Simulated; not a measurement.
**Al₂N (doublet): PBE, BLYP, r2SCAN, B97M-V, PBE0, B3LYP, wB97M-V over vertical spin and charge gaps, def2-QZVPP**

How well do these functionals follow the top wave-function level for Al₂N (doublet) over vertical spin and charge gaps?

Computed with an electronic-structure code, Gaussian basis. Level: def2-QZVPP, all electrons in the functionals.

Plan: PBE, BLYP, r2SCAN, B97M-V, PBE0, B3LYP, wB97M-V, at charge 0, doublet; charge 0, quartet; charge 1, singlet; charge 1, triplet.

2 further runs of the same task are left out: 2 set aside as unsound or not needed.

## 1. The system

The geometry is a PBE0/def2-TZVP stationary point (not a proven minimum).

3 atoms, charge 0, spin multiplicity 2.

Atoms are counted from 1 here; the program's logs count them from 0.

Bond lengths: Al1–N2 1.714 Å, N2–Al3 1.714 Å. Angles: Al1–N2–Al3 180.0°.

As a file:

```
Al    0.0000    0.0000    1.7145
N     0.0000    0.0000    0.0000
Al    0.0000    0.0000   -1.7145
```

No dispersion term is added; B97M-V, wB97M-V hold VV10 nonlocal correlation. B3LYP takes the VWN-RPA correlation.

The geometry shown and the zero of energy belong to the point charge 0, doublet. The yardstick, UCCSD(T), and other wave-function levels (R restricted, U unrestricted, valence and pair active spaces) come from earlier runs.

## 2. PBE, charge 0, doublet

Contents of in.yaml:

```yaml
crystal:
  periodic: [false, false, false]
  atoms:
    - {symbol: Al, position_ang: [0.000000, 0.000000, 1.714500]}
    - {symbol: N, position_ang: [0.000000, 0.000000, 0.000000]}
    - {symbol: Al, position_ang: [0.000000, 0.000000, -1.714500]}
basis:
  gaussian: {orbitals: "def2-QZVPP.json"}
magnetization: {spin_polarized: true, initial_magnetization: 1}
hamiltonian: {xc: {name: PBE}}
output: {orbitals: {seedname: orbitals}}
```

The run is started by

```console
dft run in.yaml --threads 1 --pin off --events-out ev --progress --plain --max-ram 2393MiB
```

Output, shortened:

```text
Functional definition: PBE
  name "PBE"
  cite "Perdew, Burke & Ernzerhof, Phys. Rev. Lett. 77, 3865 (1996) doi:10.1103/PhysRevLett.77.3865"
  parent pbe
[...]
863 factors; their error is unknown
[...]
mean field -14675.45367448 eV, -539.3129751572 hartree, gradient 2.2e-5 eV, S^2 0.755133; 6 other end points of the search recorded, 0 dependent functions left out
reference -14675.45371410 eV, -539.3129766132 hartree; 17, 16 occupied and 180, 181 virtual orbitals, 863 factors
Total energy: -14675.45371410 eV, -539.3129766132 hartree
```

It took 36 s on 1 thread of Arm Neoverse V2, shared host; peak memory 0.47 GiB.

From the report: ⟨S²⟩ of the determinant 0.755 (pure doublet: 0.75).

## 3. PBE, charge 0, quartet

in.yaml, as its differences from that of step 2:

```diff
@@ -8,3 +8,3 @@
   gaussian: {orbitals: "def2-QZVPP.json"}
-magnetization: {spin_polarized: true, initial_magnetization: 1}
+magnetization: {spin_polarized: true, initial_magnetization: 3}
 hamiltonian: {xc: {name: PBE}}
```

Launched as before.

Output, shortened:

```text
Functional definition: PBE
  name "PBE"
  cite "Perdew, Burke & Ernzerhof, Phys. Rev. Lett. 77, 3865 (1996) doi:10.1103/PhysRevLett.77.3865"
  parent pbe
[...]
863 factors; their error is unknown
[...]
mean field -14672.41434563 eV, -539.2012818822 hartree, gradient 1.2e-5 eV, S^2 3.770115; 11 other end points of the search recorded, 0 dependent functions left out
reference -14672.41438871 eV, -539.2012834655 hartree; 18, 15 occupied and 179, 182 virtual orbitals, 863 factors
Total energy: -14672.41438871 eV, -539.2012834655 hartree
```

It took 58 s on 1 thread of Arm Neoverse V2, shared host; peak memory 0.56 GiB.

From the report: ⟨S²⟩ of the determinant 3.770 (pure quartet: 3.75).

From charge 0, doublet: +293.3 kJ/mol.

## 4. PBE, charge 1, singlet

in.yaml, as its differences from that of step 3:

```diff
@@ -8,3 +8,4 @@
   gaussian: {orbitals: "def2-QZVPP.json"}
-magnetization: {spin_polarized: true, initial_magnetization: 3}
+total_charge: 1
+magnetization: {spin_polarized: true, initial_magnetization: 0}
 hamiltonian: {xc: {name: PBE}}
```

Same command.

Output, shortened:

```text
Functional definition: PBE
  name "PBE"
  cite "Perdew, Burke & Ernzerhof, Phys. Rev. Lett. 77, 3865 (1996) doi:10.1103/PhysRevLett.77.3865"
  parent pbe
[...]
863 factors; their error is unknown
[...]
mean field -14667.75294299 eV, -539.0299784948 hartree, gradient 5.5e-6 eV, S^2 0.569717; 16 other end points of the search recorded, 0 dependent functions left out
reference -14667.75298820 eV, -539.0299801562 hartree; 16, 16 occupied and 181, 181 virtual orbitals, 863 factors
Total energy: -14667.75298820 eV, -539.0299801562 hartree
```

Wall time 57 s (1 thread of Arm Neoverse V2, shared host); peak memory 0.49 GiB.

From the report: ⟨S²⟩ of the determinant 0.570 (pure singlet: 0.00). The determinant is far from a pure spin state, so its energy mixes those of several spin states (harmless only where they are near-degenerate, as at dissociation).

From charge 0, doublet: +743.0 kJ/mol.

## 5. PBE, charge 1, triplet

in.yaml, as its differences from that of step 4:

```diff
@@ -9,3 +9,3 @@
 total_charge: 1
-magnetization: {spin_polarized: true, initial_magnetization: 0}
+magnetization: {spin_polarized: true, initial_magnetization: 2}
 hamiltonian: {xc: {name: PBE}}
```

Same command.

Output, shortened:

```text
Functional definition: PBE
  name "PBE"
  cite "Perdew, Burke & Ernzerhof, Phys. Rev. Lett. 77, 3865 (1996) doi:10.1103/PhysRevLett.77.3865"
  parent pbe
[...]
863 factors; their error is unknown
[...]
mean field -14667.37263328 eV, -539.0160023709 hartree, gradient 4.3e-6 eV, S^2 2.006794; 10 other end points of the search recorded, 0 dependent functions left out
reference -14667.37268095 eV, -539.0160041228 hartree; 17, 15 occupied and 180, 182 virtual orbitals, 863 factors
Total energy: -14667.37268095 eV, -539.0160041228 hartree
```

Run time: 28 s. Hardware: 1 thread of Arm Neoverse V2, shared host; peak memory 0.45 GiB.

From the report: ⟨S²⟩ of the determinant 2.007 (pure triplet: 2.00).

From charge 0, doublet: +779.7 kJ/mol.

## 6. BLYP, charge 0, doublet

in.yaml, as its differences from that of step 5:

```diff
@@ -8,5 +8,3 @@
   gaussian: {orbitals: "def2-QZVPP.json"}
-total_charge: 1
-magnetization: {spin_polarized: true, initial_magnetization: 2}
-hamiltonian: {xc: {name: PBE}}
-output: {orbitals: {seedname: orbitals}}
+magnetization: {spin_polarized: true, initial_magnetization: 1}
+hamiltonian: {xc: {name: BLYP}}
```

Launched as before.

Output, shortened:

```text
Functional definition: BLYP
  name "BLYP"
  cite "Becke, Phys. Rev. A 38, 3098 (1988) doi:10.1103/PhysRevA.38.3098"
  cite "Lee, Yang & Parr, Phys. Rev. B 37, 785 (1988) doi:10.1103/PhysRevB.37.785"
[...]
863 factors; their error is unknown
[...]
mean field -14684.84599349 eV, -539.6581365148 hartree, gradient 1.3e-5 eV, S^2 0.753774; 7 other end points of the search recorded, 0 dependent functions left out
reference -14684.84625825 eV, -539.6581462442 hartree; 17, 16 occupied and 180, 181 virtual orbitals, 863 factors
Total energy: -14684.84625825 eV, -539.6581462442 hartree
```

Run time: 45 s. Hardware: 1 thread of Arm Neoverse V2, shared host; peak memory 0.46 GiB.

From the report: ⟨S²⟩ of the determinant 0.754 (pure doublet: 0.75).

## 7. BLYP, charge 0, quartet

in.yaml, as its differences from that of step 6:

```diff
@@ -8,3 +8,3 @@
   gaussian: {orbitals: "def2-QZVPP.json"}
-magnetization: {spin_polarized: true, initial_magnetization: 1}
+magnetization: {spin_polarized: true, initial_magnetization: 3}
 hamiltonian: {xc: {name: BLYP}}
```

The command is unchanged.

Output, shortened:

```text
Functional definition: BLYP
  name "BLYP"
  cite "Becke, Phys. Rev. A 38, 3098 (1988) doi:10.1103/PhysRevA.38.3098"
  cite "Lee, Yang & Parr, Phys. Rev. B 37, 785 (1988) doi:10.1103/PhysRevB.37.785"
[...]
863 factors; their error is unknown
[...]
mean field -14681.52622861 eV, -539.5361374054 hartree, gradient 5.9e-6 eV, S^2 3.761496; 11 other end points of the search recorded, 0 dependent functions left out
reference -14681.52649034 eV, -539.5361470237 hartree; 18, 15 occupied and 179, 182 virtual orbitals, 863 factors
Total energy: -14681.52649034 eV, -539.5361470237 hartree
```

Run time: 55 s. Hardware: 1 thread of Arm Neoverse V2, shared host; peak memory 0.53 GiB.

From the report: ⟨S²⟩ of the determinant 3.761 (pure quartet: 3.75).

From charge 0, doublet: +320.3 kJ/mol.

## 8. BLYP, charge 1, singlet

in.yaml, as its differences from that of step 7:

```diff
@@ -8,3 +8,4 @@
   gaussian: {orbitals: "def2-QZVPP.json"}
-magnetization: {spin_polarized: true, initial_magnetization: 3}
+total_charge: 1
+magnetization: {spin_polarized: true, initial_magnetization: 0}
 hamiltonian: {xc: {name: BLYP}}
```

Same command.

Output, shortened:

```text
Functional definition: BLYP
  name "BLYP"
  cite "Becke, Phys. Rev. A 38, 3098 (1988) doi:10.1103/PhysRevA.38.3098"
  cite "Lee, Yang & Parr, Phys. Rev. B 37, 785 (1988) doi:10.1103/PhysRevB.37.785"
[...]
863 factors; their error is unknown
[...]
mean field -14677.22858678 eV, -539.3782019813 hartree, gradient 1.0e-5 eV, S^2 0.351655; 17 other end points of the search recorded, 0 dependent functions left out
reference -14677.22887334 eV, -539.3782125121 hartree; 16, 16 occupied and 181, 181 virtual orbitals, 863 factors
Total energy: -14677.22887334 eV, -539.3782125121 hartree
```

Wall time 70 s (1 thread of Arm Neoverse V2, shared host); peak memory 0.54 GiB.

From the report: ⟨S²⟩ of the determinant 0.352 (pure singlet: 0.00).

From charge 0, doublet: +735.0 kJ/mol.

## 9. BLYP, charge 1, triplet

in.yaml, as its differences from that of step 8:

```diff
@@ -9,3 +9,3 @@
 total_charge: 1
-magnetization: {spin_polarized: true, initial_magnetization: 0}
+magnetization: {spin_polarized: true, initial_magnetization: 2}
 hamiltonian: {xc: {name: BLYP}}
```

Launched as before.

Output, shortened:

```text
Functional definition: BLYP
  name "BLYP"
  cite "Becke, Phys. Rev. A 38, 3098 (1988) doi:10.1103/PhysRevA.38.3098"
  cite "Lee, Yang & Parr, Phys. Rev. B 37, 785 (1988) doi:10.1103/PhysRevB.37.785"
[...]
863 factors; their error is unknown
[...]
mean field -14676.76704879 eV, -539.3612407731 hartree, gradient 1.2e-5 eV, S^2 2.004133; 10 other end points of the search recorded, 0 dependent functions left out
reference -14676.76734106 eV, -539.3612515138 hartree; 17, 15 occupied and 180, 182 virtual orbitals, 863 factors
Total energy: -14676.76734106 eV, -539.3612515138 hartree
```

Run time: 30 s. Hardware: 1 thread of Arm Neoverse V2, shared host; peak memory 0.45 GiB.

From the report: ⟨S²⟩ of the determinant 2.004 (pure triplet: 2.00).

From charge 0, doublet: +779.5 kJ/mol.

## 10. r2SCAN, charge 0, doublet

in.yaml, as its differences from that of step 9:

```diff
@@ -8,4 +8,3 @@
   gaussian: {orbitals: "def2-QZVPP.json"}
-total_charge: 1
-magnetization: {spin_polarized: true, initial_magnetization: 2}
-hamiltonian: {xc: {name: BLYP}}
+magnetization: {spin_polarized: true, initial_magnetization: 1}
+hamiltonian: {xc: {name: r2SCAN}}
```

The command is unchanged.

Output, shortened:

```text
Functional definition: r2SCAN
  name "r2SCAN"
  cite "Furness, Kaplan, Ning, Perdew & Sun, J. Phys. Chem. Lett. 11, 8208 (2020) doi:10.1021/acs.jpclett.0c02405"
  cite "Furness, Kaplan, Ning, Perdew & Sun, J. Phys. Chem. Lett. 11, 9248 (2020) doi:10.1021/acs.jpclett.0c03077"
  parent r2scan
[...]
863 factors; their error is unknown
[...]
mean field -14681.97478380 eV, -539.5526215049 hartree, gradient 3.2e-5 eV, S^2 0.762981; 8 other end points of the search recorded, 0 dependent functions left out
reference -14681.97480647 eV, -539.5526223379 hartree; 17, 16 occupied and 180, 181 virtual orbitals, 863 factors
Total energy: -14681.97480647 eV, -539.5526223379 hartree
```

Run time: 98 s. Hardware: 1 thread of Arm Neoverse V2, shared host; peak memory 0.55 GiB.

From the report: ⟨S²⟩ of the determinant 0.763 (pure doublet: 0.75).

## 11. r2SCAN, charge 0, quartet

in.yaml, as its differences from that of step 10:

```diff
@@ -8,3 +8,3 @@
   gaussian: {orbitals: "def2-QZVPP.json"}
-magnetization: {spin_polarized: true, initial_magnetization: 1}
+magnetization: {spin_polarized: true, initial_magnetization: 3}
 hamiltonian: {xc: {name: r2SCAN}}
```

The command is unchanged.

Output, shortened:

```text
Functional definition: r2SCAN
  name "r2SCAN"
  cite "Furness, Kaplan, Ning, Perdew & Sun, J. Phys. Chem. Lett. 11, 8208 (2020) doi:10.1021/acs.jpclett.0c02405"
  cite "Furness, Kaplan, Ning, Perdew & Sun, J. Phys. Chem. Lett. 11, 9248 (2020) doi:10.1021/acs.jpclett.0c03077"
  parent r2scan
[...]
863 factors; their error is unknown
[...]
mean field -14679.26350085 eV, -539.4529836942 hartree, gradient 2.7e-5 eV, S^2 3.786494; 10 other end points of the search recorded, 0 dependent functions left out
reference -14679.26352698 eV, -539.4529846545 hartree; 18, 15 occupied and 179, 182 virtual orbitals, 863 factors
Total energy: -14679.26352698 eV, -539.4529846545 hartree
```

Wall time 1.8 min (1 thread of Arm Neoverse V2, shared host); peak memory 0.59 GiB.

From the report: ⟨S²⟩ of the determinant 3.786 (pure quartet: 3.75).

From charge 0, doublet: +261.6 kJ/mol.

## 12. r2SCAN, charge 1, singlet

in.yaml, as its differences from that of step 11:

```diff
@@ -8,3 +8,4 @@
   gaussian: {orbitals: "def2-QZVPP.json"}
-magnetization: {spin_polarized: true, initial_magnetization: 3}
+total_charge: 1
+magnetization: {spin_polarized: true, initial_magnetization: 0}
 hamiltonian: {xc: {name: r2SCAN}}
```

Launched as before.

Output, shortened:

```text
Functional definition: r2SCAN
  name "r2SCAN"
  cite "Furness, Kaplan, Ning, Perdew & Sun, J. Phys. Chem. Lett. 11, 8208 (2020) doi:10.1021/acs.jpclett.0c02405"
  cite "Furness, Kaplan, Ning, Perdew & Sun, J. Phys. Chem. Lett. 11, 9248 (2020) doi:10.1021/acs.jpclett.0c03077"
  parent r2scan
[...]
863 factors; their error is unknown
[...]
mean field -14674.41906715 eV, -539.2749540394 hartree, gradient 2.0e-5 eV, S^2 0.834771; 12 other end points of the search recorded, 0 dependent functions left out
reference -14674.41908620 eV, -539.2749547394 hartree; 16, 16 occupied and 181, 181 virtual orbitals, 863 factors
Total energy: -14674.41908620 eV, -539.2749547394 hartree
```

It took 2.4 min on 1 thread of Arm Neoverse V2, shared host; peak memory 0.6 GiB.

From the report: ⟨S²⟩ of the determinant 0.835 (pure singlet: 0.00). The determinant is far from a pure spin state, so its energy mixes those of several spin states (harmless only where they are near-degenerate, as at dissociation).

From charge 0, doublet: +729.0 kJ/mol.

## 13. r2SCAN, charge 1, triplet

in.yaml, as its differences from that of step 12:

```diff
@@ -9,3 +9,3 @@
 total_charge: 1
-magnetization: {spin_polarized: true, initial_magnetization: 0}
+magnetization: {spin_polarized: true, initial_magnetization: 2}
 hamiltonian: {xc: {name: r2SCAN}}
```

Launched as before.

Output, shortened:

```text
Functional definition: r2SCAN
  name "r2SCAN"
  cite "Furness, Kaplan, Ning, Perdew & Sun, J. Phys. Chem. Lett. 11, 8208 (2020) doi:10.1021/acs.jpclett.0c02405"
  cite "Furness, Kaplan, Ning, Perdew & Sun, J. Phys. Chem. Lett. 11, 9248 (2020) doi:10.1021/acs.jpclett.0c03077"
  parent r2scan
[...]
863 factors; their error is unknown
[...]
mean field -14674.18948867 eV, -539.2665171858 hartree, gradient 3.5e-5 eV, S^2 2.011369; 4 other end points of the search recorded, 0 dependent functions left out
reference -14674.18950813 eV, -539.2665179009 hartree; 17, 15 occupied and 180, 182 virtual orbitals, 863 factors
Total energy: -14674.18950813 eV, -539.2665179009 hartree
```

Wall time 32 s (1 thread of Arm Neoverse V2, shared host); peak memory 0.46 GiB.

From the report: ⟨S²⟩ of the determinant 2.011 (pure triplet: 2.00).

From charge 0, doublet: +751.2 kJ/mol.

## 14. B97M-V, charge 0, doublet

in.yaml, as its differences from that of step 13:

```diff
@@ -8,4 +8,3 @@
   gaussian: {orbitals: "def2-QZVPP.json"}
-total_charge: 1
-magnetization: {spin_polarized: true, initial_magnetization: 2}
-hamiltonian: {xc: {name: r2SCAN}}
+magnetization: {spin_polarized: true, initial_magnetization: 1}
+hamiltonian: {xc: {name: B97M-V}}
```

Same command.

Output, shortened:

```text
Functional definition: B97M-V
  name "B97M-V"
  cite "Mardirossian & Head-Gordon, J. Chem. Phys. 142, 074111 (2015) doi:10.1063/1.4907719"
  cite "Becke, J. Chem. Phys. 107, 8554 (1997) doi:10.1063/1.475007"
  cite "Vydrov & Van Voorhis, J. Chem. Phys. 133, 244103 (2010) doi:10.1063/1.3521275"
  # Of w^i u^j: cxij and so on, Table III.
[...]
  gx(w, u) = cx00 + cx01*u + cx02*u^2 + (cx10 + cx11*u)*w
[...]
  gos(w, u) = cos00 + cos01*u + cos03*u^3 + cos10*w + cos32*w^3*u^2
[...]
      + integral(e_c_pw_mod_opposite_spin*gos(b97_w_opposite, b97_u_opposite)) + vv10(b, c)
863 factors; their error is unknown
[...]
mean field -14680.77603367 eV, -539.5085682501 hartree, gradient 3.1e-5 eV, S^2 0.754336; 7 other end points of the search recorded, 0 dependent functions left out
reference -14680.77609146 eV, -539.5085703738 hartree; 17, 16 occupied and 180, 181 virtual orbitals, 863 factors
Total energy: -14680.77609146 eV, -539.5085703738 hartree
```

Wall time 2.1 min (1 thread of Arm Neoverse V2, shared host); peak memory 0.6 GiB.

From the report: ⟨S²⟩ of the determinant 0.754 (pure doublet: 0.75).

## 15. B97M-V, charge 0, quartet

in.yaml, as its differences from that of step 14:

```diff
@@ -8,3 +8,3 @@
   gaussian: {orbitals: "def2-QZVPP.json"}
-magnetization: {spin_polarized: true, initial_magnetization: 1}
+magnetization: {spin_polarized: true, initial_magnetization: 3}
 hamiltonian: {xc: {name: B97M-V}}
```

The command is unchanged.

Output, shortened:

```text
Functional definition: B97M-V
  name "B97M-V"
  cite "Mardirossian & Head-Gordon, J. Chem. Phys. 142, 074111 (2015) doi:10.1063/1.4907719"
  cite "Becke, J. Chem. Phys. 107, 8554 (1997) doi:10.1063/1.475007"
  cite "Vydrov & Van Voorhis, J. Chem. Phys. 133, 244103 (2010) doi:10.1063/1.3521275"
  # Of w^i u^j: cxij and so on, Table III.
[...]
  gx(w, u) = cx00 + cx01*u + cx02*u^2 + (cx10 + cx11*u)*w
[...]
  gos(w, u) = cos00 + cos01*u + cos03*u^3 + cos10*w + cos32*w^3*u^2
[...]
      + integral(e_c_pw_mod_opposite_spin*gos(b97_w_opposite, b97_u_opposite)) + vv10(b, c)
863 factors; their error is unknown
[...]
mean field -14677.56447060 eV, -539.3905454841 hartree, gradient 1.4e-5 eV, S^2 3.762947; 9 other end points of the search recorded, 0 dependent functions left out
reference -14677.56453022 eV, -539.3905476752 hartree; 18, 15 occupied and 179, 182 virtual orbitals, 863 factors
Total energy: -14677.56453022 eV, -539.3905476752 hartree
```

Run time: 3.3 min. Hardware: 1 thread of Arm Neoverse V2, shared host; peak memory 0.65 GiB.

From the report: ⟨S²⟩ of the determinant 3.763 (pure quartet: 3.75).

From charge 0, doublet: +309.9 kJ/mol.

## 16. B97M-V, charge 1, singlet

in.yaml, as its differences from that of step 15:

```diff
@@ -8,3 +8,4 @@
   gaussian: {orbitals: "def2-QZVPP.json"}
-magnetization: {spin_polarized: true, initial_magnetization: 3}
+total_charge: 1
+magnetization: {spin_polarized: true, initial_magnetization: 0}
 hamiltonian: {xc: {name: B97M-V}}
```

The command is unchanged.

Output, shortened:

```text
Functional definition: B97M-V
  name "B97M-V"
  cite "Mardirossian & Head-Gordon, J. Chem. Phys. 142, 074111 (2015) doi:10.1063/1.4907719"
  cite "Becke, J. Chem. Phys. 107, 8554 (1997) doi:10.1063/1.475007"
  cite "Vydrov & Van Voorhis, J. Chem. Phys. 133, 244103 (2010) doi:10.1063/1.3521275"
  # Of w^i u^j: cxij and so on, Table III.
[...]
  gx(w, u) = cx00 + cx01*u + cx02*u^2 + (cx10 + cx11*u)*w
[...]
  gos(w, u) = cos00 + cos01*u + cos03*u^3 + cos10*w + cos32*w^3*u^2
[...]
      + integral(e_c_pw_mod_opposite_spin*gos(b97_w_opposite, b97_u_opposite)) + vv10(b, c)
863 factors; their error is unknown
[...]
mean field -14673.12381113 eV, -539.2273542584 hartree, gradient 7.8e-5 eV, S^2 0.603868; 16 other end points of the search recorded, 0 dependent functions left out
reference -14673.12387719 eV, -539.2273566860 hartree; 16, 16 occupied and 181, 181 virtual orbitals, 863 factors
Total energy: -14673.12387719 eV, -539.2273566860 hartree
```

Run time: 2.9 min. Hardware: 1 thread of Arm Neoverse V2, shared host; peak memory 0.67 GiB.

From the report: ⟨S²⟩ of the determinant 0.604 (pure singlet: 0.00). The determinant is far from a pure spin state, so its energy mixes those of several spin states (harmless only where they are near-degenerate, as at dissociation).

From charge 0, doublet: +738.3 kJ/mol.

## 17. B97M-V, charge 1, triplet

in.yaml, as its differences from that of step 16:

```diff
@@ -9,3 +9,3 @@
 total_charge: 1
-magnetization: {spin_polarized: true, initial_magnetization: 0}
+magnetization: {spin_polarized: true, initial_magnetization: 2}
 hamiltonian: {xc: {name: B97M-V}}
```

The command is unchanged.

Output, shortened:

```text
Functional definition: B97M-V
  name "B97M-V"
  cite "Mardirossian & Head-Gordon, J. Chem. Phys. 142, 074111 (2015) doi:10.1063/1.4907719"
  cite "Becke, J. Chem. Phys. 107, 8554 (1997) doi:10.1063/1.475007"
  cite "Vydrov & Van Voorhis, J. Chem. Phys. 133, 244103 (2010) doi:10.1063/1.3521275"
  # Of w^i u^j: cxij and so on, Table III.
[...]
  gx(w, u) = cx00 + cx01*u + cx02*u^2 + (cx10 + cx11*u)*w
[...]
  gos(w, u) = cos00 + cos01*u + cos03*u^3 + cos10*w + cos32*w^3*u^2
[...]
      + integral(e_c_pw_mod_opposite_spin*gos(b97_w_opposite, b97_u_opposite)) + vv10(b, c)
863 factors; their error is unknown
[...]
mean field -14672.72479060 eV, -539.2126905245 hartree, gradient 4.2e-6 eV, S^2 2.004455; 10 other end points of the search recorded, 0 dependent functions left out
reference -14672.72486024 eV, -539.2126930837 hartree; 17, 15 occupied and 180, 182 virtual orbitals, 863 factors
Total energy: -14672.72486024 eV, -539.2126930837 hartree
```

Wall time 1.7 min (1 thread of Arm Neoverse V2, shared host); peak memory 0.57 GiB.

From the report: ⟨S²⟩ of the determinant 2.004 (pure triplet: 2.00).

From charge 0, doublet: +776.8 kJ/mol.

## 18. PBE0, charge 0, doublet

in.yaml, as its differences from that of step 17:

```diff
@@ -8,4 +8,4 @@
   gaussian: {orbitals: "def2-QZVPP.json"}
-total_charge: 1
-magnetization: {spin_polarized: true, initial_magnetization: 2}
-hamiltonian: {xc: {name: B97M-V}}
+magnetization: {spin_polarized: true, initial_magnetization: 1}
+hamiltonian: {xc: {name: PBE0}}
+output: {orbitals: {seedname: orbitals}}
```

Same command.

Output, shortened:

```text
Functional definition: PBE0
  name "PBE0"
  cite "Adamo & Barone, J. Chem. Phys. 110, 6158 (1999) doi:10.1063/1.478522"
  cite "Perdew, Burke & Ernzerhof, Phys. Rev. Lett. 77, 3865 (1996) doi:10.1103/PhysRevLett.77.3865"
  parent pbe
[...]
973 factors; their error is unknown
[...]
mean field -14676.21301926 eV, -539.3408805633 hartree, gradient 2.7e-5 eV, S^2 0.761768; 1 other end points of the search recorded, 0 dependent functions left out
reference -14676.21304867 eV, -539.3408816442 hartree; 17, 16 occupied and 180, 181 virtual orbitals, 973 factors
Total energy: -14676.21304867 eV, -539.3408816442 hartree
```

Wall time 12 s (1 thread of Arm Neoverse V2, shared host); peak memory 0.45 GiB.

From the report: ⟨S²⟩ of the determinant 0.762 (pure doublet: 0.75).

(Part 1 of 2 ends here.)
